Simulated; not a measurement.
# AlNH (quartet): wB97M-V, HSE06 over a scan of the distance Al1–H3, 6-31G

Aim: run AlNH (quartet) with these functionals over a scan of the distance Al1–H3, and hold them against the top wave-function level at the same points.

Method: 6-31G, all electrons in the functionals; program: unnamed code, Gaussian basis.

Plan: wB97M-V, HSE06, at 1.266 Å; 1.428 Å; 1.612 Å; 1.805 Å; 1.988 Å; 2.272 Å; 2.534 Å; 2.991 Å; 3.553 Å; 4.306 Å; 5.478 Å.

13 further runs of the same task are left out: 10 that didn't finish, 3 set aside as unsound or not needed.

### 1 The geometry

The geometry derives from a PBE0/def2-TZVP stationary point (not a proven minimum). One bond is set to the value named and the two fragments are kept rigid.

3 atoms, charge 0, spin multiplicity 4.

Atoms are counted from 1 here; the program's logs count them from 0.

Bond lengths: Al1–N2 1.919 Å, Al1–H3 1.612 Å. Angles: N2–Al1–H3 112.5°.

No dispersion term is added; wB97M-V holds VV10 nonlocal correlation. HSE06 is the plane-wave form.

The geometry shown and the zero of energy belong to the point 1.612 Å. The yardstick, FCI, and other wave-function levels (R restricted, U unrestricted, valence and pair active spaces) come from earlier runs.

### 2 wB97M-V, 1.266 Å

The input, in.yaml:

```yaml
crystal:
  periodic: [false, false, false]
  atoms:
    - {symbol: Al, position_ang: [0.000000, -0.097387, 0.621431]}
    - {symbol: N, position_ang: [0.000000, 0.114801, -1.285737]}
    - {symbol: H, position_ang: [0.000000, 1.011653, 1.231992]}
basis:
  gaussian: {orbitals: 6-31G}
magnetization: {spin_polarized: true, initial_magnetization: 3}
hamiltonian: {xc: {name: wB97M-V}}
output: {forces: true, orbitals: {seedname: orbitals}}
```

Run with:

```
$ dft run in.yaml --threads 1 --pin off --events-out ev --progress --plain --max-ram 2393MiB
```

Standard output, cut to the lines that bear on the results:

```text
Functional definition: wB97M-V
  name "wB97M-V"
  cite "Mardirossian & Head-Gordon, J. Chem. Phys. 144, 214110 (2016) doi:10.1063/1.4952647"
  cite "Becke, J. Chem. Phys. 107, 8554 (1997) doi:10.1063/1.475007"
  cite "Vydrov & Van Voorhis, J. Chem. Phys. 133, 244103 (2010) doi:10.1063/1.3521275"
  # Of w^i u^j: cxij and so on, Table III.
[...]
  gx(w, u) = 1 - cx + cx01*u + cx10*w
  gss(w, u) = css00 + css04*u^4 + css10*w + css20*w^2 + css43*w^4*u^3
  gos(w, u) = cos00 + cos10*w + (cos20 + cos21*u)*w^2 + (cos60 + cos61*u)*w^6
[...]
      + integral(e_c_pw_mod_opposite_spin*gos(b97_w_opposite, b97_u_opposite)) + vv10(b, c)
302 factors; integrals over basis functions are off by at most 1.6e-4 eV
121 factors; integrals over basis functions are off by at most 2.9e-6 eV
[...]
mean field -8094.98401004 eV, -297.4851753917 hartree, gradient 9.1e-6 eV, S^2 3.757150; 3 other end points of the search recorded, 0 dependent functions left out
[...]
reference -8094.98404881 eV, -297.4851768165 hartree; 12, 9 occupied and 12, 15 virtual orbitals, 302 factors
Total energy: -8094.98404881 eV, -297.4851768165 hartree
Atom 0 at     0.000000    -0.097387     0.621431 Å, force     0.000000    -7.985626    -3.108831 eV/Å
Atom 1 at     0.000000     0.114801    -1.285737 Å, force    -0.000000     0.142100    -1.193202 eV/Å
Atom 2 at     0.000000     1.011653     1.231992 Å, force    -0.000000     7.843526     4.302033 eV/Å
Dipole moment:    -0.000000    -0.046986     0.434682 e Å
```

Wall time 2.3 s (1 thread of Intel Xeon 6975P-C, shared host).

From the report: ⟨S²⟩ of the determinant 3.757 (pure quartet: 3.75).

### 3 wB97M-V, 1.428 Å

The input, in.yaml:

```yaml
crystal:
  periodic: [false, false, false]
  atoms:
    - {symbol: Al, position_ang: [0.000000, -0.100794, 0.619556]}
    - {symbol: N, position_ang: [0.000000, 0.111394, -1.287612]}
    - {symbol: H, position_ang: [0.000000, 1.150162, 1.308246]}
basis:
  gaussian: {orbitals: 6-31G}
magnetization: {spin_polarized: true, initial_magnetization: 3}
hamiltonian: {xc: {name: wB97M-V}}
output: {orbitals: {seedname: orbitals}}
```

Launched as before.

Standard output, cut to the lines that bear on the results:

```text
Functional definition: wB97M-V
  name "wB97M-V"
  cite "Mardirossian & Head-Gordon, J. Chem. Phys. 144, 214110 (2016) doi:10.1063/1.4952647"
  cite "Becke, J. Chem. Phys. 107, 8554 (1997) doi:10.1063/1.475007"
  cite "Vydrov & Van Voorhis, J. Chem. Phys. 133, 244103 (2010) doi:10.1063/1.3521275"
  # Of w^i u^j: cxij and so on, Table III.
[...]
  gx(w, u) = 1 - cx + cx01*u + cx10*w
[...]
302 factors; integrals over basis functions are off by at most 1.3e-4 eV
121 factors; integrals over basis functions are off by at most 5.9e-6 eV
[...]
mean field -8095.94800907 eV, -297.5206017026 hartree, gradient 2.7e-5 eV, S^2 3.757875; 3 other end points of the search recorded, 0 dependent functions left out
reference -8095.94804793 eV, -297.5206031306 hartree; 12, 9 occupied and 12, 15 virtual orbitals, 302 factors
Total energy: -8095.94804793 eV, -297.5206031306 hartree
```

It took 2.2 s on 1 thread of Intel Xeon 6975P-C, shared host.

From the report: ⟨S²⟩ of the determinant 3.758 (pure quartet: 3.75).

### 4 wB97M-V, 1.612 Å

The input, in.yaml:

```yaml
crystal:
  periodic: [false, false, false]
  atoms:
    - {symbol: Al, position_ang: [0.000000, -0.104664, 0.617425]}
    - {symbol: N, position_ang: [0.000000, 0.107524, -1.289743]}
    - {symbol: H, position_ang: [0.000000, 1.307572, 1.394905]}
basis:
  gaussian: {orbitals: 6-31G}
magnetization: {spin_polarized: true, initial_magnetization: 3}
hamiltonian: {xc: {name: wB97M-V}}
output: {orbitals: {seedname: orbitals}}
```

Same command.

Standard output, cut to the lines that bear on the results:

```text
Functional definition: wB97M-V
  name "wB97M-V"
  cite "Mardirossian & Head-Gordon, J. Chem. Phys. 144, 214110 (2016) doi:10.1063/1.4952647"
  cite "Becke, J. Chem. Phys. 107, 8554 (1997) doi:10.1063/1.475007"
  cite "Vydrov & Van Voorhis, J. Chem. Phys. 133, 244103 (2010) doi:10.1063/1.3521275"
  # Of w^i u^j: cxij and so on, Table III.
[...]
  gx(w, u) = 1 - cx + cx01*u + cx10*w
[...]
302 factors; integrals over basis functions are off by at most 1.5e-4 eV
121 factors; integrals over basis functions are off by at most 6.0e-6 eV
[...]
mean field -8096.26165987 eV, -297.5321281569 hartree, gradient 3.7e-5 eV, S^2 3.759027; 3 other end points of the search recorded, 0 dependent functions left out
reference -8096.26169884 eV, -297.5321295892 hartree; 12, 9 occupied and 12, 15 virtual orbitals, 302 factors
Total energy: -8096.26169884 eV, -297.5321295892 hartree
```

It took 2 s on 1 thread of Intel Xeon 6975P-C, shared host.

From the report: ⟨S²⟩ of the determinant 3.759 (pure quartet: 3.75).

### 5 wB97M-V, 1.805 Å

The input, in.yaml:

```yaml
crystal:
  periodic: [false, false, false]
  atoms:
    - {symbol: Al, position_ang: [0.000000, -0.108720, 0.615192]}
    - {symbol: N, position_ang: [0.000000, 0.103468, -1.291976]}
    - {symbol: H, position_ang: [0.000000, 1.472495, 1.485700]}
basis:
  gaussian: {orbitals: 6-31G}
magnetization: {spin_polarized: true, initial_magnetization: 3}
hamiltonian: {xc: {name: wB97M-V}}
output: {forces: true, orbitals: {seedname: orbitals}}
```

Launched as before.

Standard output:

```text
Functional definition: wB97M-V
  name "wB97M-V"
  cite "Mardirossian & Head-Gordon, J. Chem. Phys. 144, 214110 (2016) doi:10.1063/1.4952647"
  cite "Becke, J. Chem. Phys. 107, 8554 (1997) doi:10.1063/1.475007"
  cite "Vydrov & Van Voorhis, J. Chem. Phys. 133, 244103 (2010) doi:10.1063/1.3521275"
  # Of w^i u^j: cxij and so on, Table III.
  parameter omega = 0.3/bohr
  parameter cx = 0.15
  parameter cx01 = 1.007
  parameter cx10 = 0.259
  parameter css00 = 0.443
  parameter css04 = -1.437
  parameter css10 = -4.535
  parameter css20 = -3.390
  parameter css43 = 4.278
  parameter cos00 = 1.000
  parameter cos10 = 1.358
  parameter cos20 = 2.924
  parameter cos21 = -8.812
  parameter cos60 = -1.390
  parameter cos61 = 9.142
  parameter b = 6.0
  parameter c = 0.01
  gx(w, u) = 1 - cx + cx01*u + cx10*w
  gss(w, u) = css00 + css04*u^4 + css10*w + css20*w^2 + css43*w^4*u^3
  gos(w, u) = cos00 + cos10*w + (cos20 + cos21*u)*w^2 + (cos60 + cos61*u)*w^6
  exchange = spin_sum(e_x_unif_sr(omega)*gx(b97_w, b97_u_x)) + cx*exact_x_sr(omega) + exact_x_lr(omega)
  correlation = spin_sum(e_c_pw_mod_same_spin*gss(b97_w, b97_u_same))
      + integral(e_c_pw_mod_opposite_spin*gos(b97_w_opposite, b97_u_opposite)) + vv10(b, c)
302 factors; integrals over basis functions are off by at most 1.5e-4 eV
121 factors; integrals over basis functions are off by at most 5.5e-6 eV
mean field evaluation 1: about -8094.9214 eV, gradient 1.3e1 eV
mean field evaluation 2: about -8095.4168 eV, gradient 1.1e1 eV
mean field evaluation 4: about -8096.1163 eV, gradient 4.4e-1 eV
mean field evaluation 8: about -8096.1396 eV, gradient 1.5e-1 eV
mean field evaluation 16: about -8096.1428 eV, gradient 3.9e-3 eV
mean field evaluation 32: about -8095.3862 eV, gradient 2.3e0 eV
mean field -8096.14283365 eV, -297.5277613738 hartree, gradient 2.9e-5 eV, S^2 3.761205; 3 other end points of the search recorded, 0 dependent functions left out
the calculation of the forces begins
reference -8096.14287274 eV, -297.5277628104 hartree; 12, 9 occupied and 12, 15 virtual orbitals, 302 factors
Total energy: -8096.14287274 eV, -297.5277628104 hartree
Atom 0 at     0.000000    -0.108720     0.615192 Å, force    -0.000000     0.897553     1.939137 eV/Å
Atom 1 at     0.000000     0.103468    -1.291976 Å, force     0.000000     0.204272    -1.254513 eV/Å
Atom 2 at     0.000000     1.472495     1.485700 Å, force     0.000000    -1.101824    -0.684623 eV/Å
Dipole moment:     0.000000    -0.256185     0.298013 e Å
```

Wall time 2.7 s (1 thread of Intel Xeon 6975P-C, shared host).

From the report: ⟨S²⟩ of the determinant 3.761 (pure quartet: 3.75).

From 1.612 Å: +2.7 kcal/mol.

### 6 wB97M-V, 1.988 Å

The input, in.yaml:

```yaml
crystal:
  periodic: [false, false, false]
  atoms:
    - {symbol: Al, position_ang: [0.000000, -0.112568, 0.613074]}
    - {symbol: N, position_ang: [0.000000, 0.099620, -1.294094]}
    - {symbol: H, position_ang: [0.000000, 1.628959, 1.571838]}
basis:
  gaussian: {orbitals: 6-31G}
magnetization: {spin_polarized: true, initial_magnetization: 3}
hamiltonian: {xc: {name: wB97M-V}}
output: {forces: true, orbitals: {seedname: orbitals}}
```

The command is unchanged.

Standard output:

```text
Functional definition: wB97M-V
  name "wB97M-V"
  cite "Mardirossian & Head-Gordon, J. Chem. Phys. 144, 214110 (2016) doi:10.1063/1.4952647"
  cite "Becke, J. Chem. Phys. 107, 8554 (1997) doi:10.1063/1.475007"
  cite "Vydrov & Van Voorhis, J. Chem. Phys. 133, 244103 (2010) doi:10.1063/1.3521275"
  # Of w^i u^j: cxij and so on, Table III.
  parameter omega = 0.3/bohr
  parameter cx = 0.15
  parameter cx01 = 1.007
  parameter cx10 = 0.259
  parameter css00 = 0.443
  parameter css04 = -1.437
  parameter css10 = -4.535
  parameter css20 = -3.390
  parameter css43 = 4.278
  parameter cos00 = 1.000
  parameter cos10 = 1.358
  parameter cos20 = 2.924
  parameter cos21 = -8.812
  parameter cos60 = -1.390
  parameter cos61 = 9.142
  parameter b = 6.0
  parameter c = 0.01
  gx(w, u) = 1 - cx + cx01*u + cx10*w
  gss(w, u) = css00 + css04*u^4 + css10*w + css20*w^2 + css43*w^4*u^3
  gos(w, u) = cos00 + cos10*w + (cos20 + cos21*u)*w^2 + (cos60 + cos61*u)*w^6
  exchange = spin_sum(e_x_unif_sr(omega)*gx(b97_w, b97_u_x)) + cx*exact_x_sr(omega) + exact_x_lr(omega)
  correlation = spin_sum(e_c_pw_mod_same_spin*gss(b97_w, b97_u_same))
      + integral(e_c_pw_mod_opposite_spin*gos(b97_w_opposite, b97_u_opposite)) + vv10(b, c)
302 factors; integrals over basis functions are off by at most 1.3e-4 eV
121 factors; integrals over basis functions are off by at most 5.1e-6 eV
mean field evaluation 1: about -8094.4986 eV, gradient 1.3e1 eV
mean field evaluation 2: about -8094.9554 eV, gradient 1.2e1 eV
mean field evaluation 4: about -8095.8089 eV, gradient 4.9e-1 eV
mean field evaluation 8: about -8095.8365 eV, gradient 2.0e-1 eV
mean field evaluation 16: about -8095.8428 eV, gradient 5.9e-3 eV
mean field evaluation 32: about -8095.8428 eV, gradient 3.6e-5 eV
mean field -8095.84277605 eV, -297.5167344604 hartree, gradient 3.6e-5 eV, S^2 3.765794; 3 other end points of the search recorded, 0 dependent functions left out
the calculation of the forces begins
reference -8095.84281512 eV, -297.5167358965 hartree; 12, 9 occupied and 12, 15 virtual orbitals, 302 factors
Total energy: -8095.84281512 eV, -297.5167358965 hartree
Atom 0 at     0.000000    -0.112568     0.613074 Å, force     0.000000     1.400897     2.216252 eV/Å
Atom 1 at     0.000000     0.099620    -1.294094 Å, force    -0.000000     0.209631    -1.252662 eV/Å
Atom 2 at     0.000000     1.628959     1.571838 Å, force     0.000000    -1.610528    -0.963590 eV/Å
Dipole moment:    -0.000000    -0.334479     0.250082 e Å
```

It took 2.5 s on 1 thread of Intel Xeon 6975P-C, shared host.

From the report: ⟨S²⟩ of the determinant 3.766 (pure quartet: 3.75).

From 1.612 Å: +9.7 kcal/mol.

### 7 wB97M-V, 2.272 Å

The input, in.yaml:

```yaml
crystal:
  periodic: [false, false, false]
  atoms:
    - {symbol: Al, position_ang: [0.000000, -0.118539, 0.609786]}
    - {symbol: N, position_ang: [0.000000, 0.093649, -1.297382]}
    - {symbol: H, position_ang: [0.000000, 1.871777, 1.705517]}
basis:
  gaussian: {orbitals: 6-31G}
magnetization: {spin_polarized: true, initial_magnetization: 3}
hamiltonian: {xc: {name: wB97M-V}}
output: {orbitals: {seedname: orbitals}}
```

Launched as before.

Standard output, cut to the lines that bear on the results:

```text
Functional definition: wB97M-V
  name "wB97M-V"
  cite "Mardirossian & Head-Gordon, J. Chem. Phys. 144, 214110 (2016) doi:10.1063/1.4952647"
  cite "Becke, J. Chem. Phys. 107, 8554 (1997) doi:10.1063/1.475007"
  cite "Vydrov & Van Voorhis, J. Chem. Phys. 133, 244103 (2010) doi:10.1063/1.3521275"
  # Of w^i u^j: cxij and so on, Table III.
[...]
  gx(w, u) = 1 - cx + cx01*u + cx10*w
[...]
302 factors; integrals over basis functions are off by at most 1.4e-4 eV
121 factors; integrals over basis functions are off by at most 1.1e-5 eV
[...]
mean field -8095.29655930 eV, -297.4966613652 hartree, gradient 3.9e-5 eV, S^2 3.785158; 3 other end points of the search recorded, 0 dependent functions left out
reference -8095.29659819 eV, -297.4966627942 hartree; 12, 9 occupied and 12, 15 virtual orbitals, 302 factors
Total energy: -8095.29659819 eV, -297.4966627942 hartree
```

It took 2.9 s on 1 thread of Intel Xeon 6975P-C, shared host.

From the report: ⟨S²⟩ of the determinant 3.785 (pure quartet: 3.75).

From 1.612 Å: +22.3 kcal/mol.

(Part 1 of 3 ends here.)
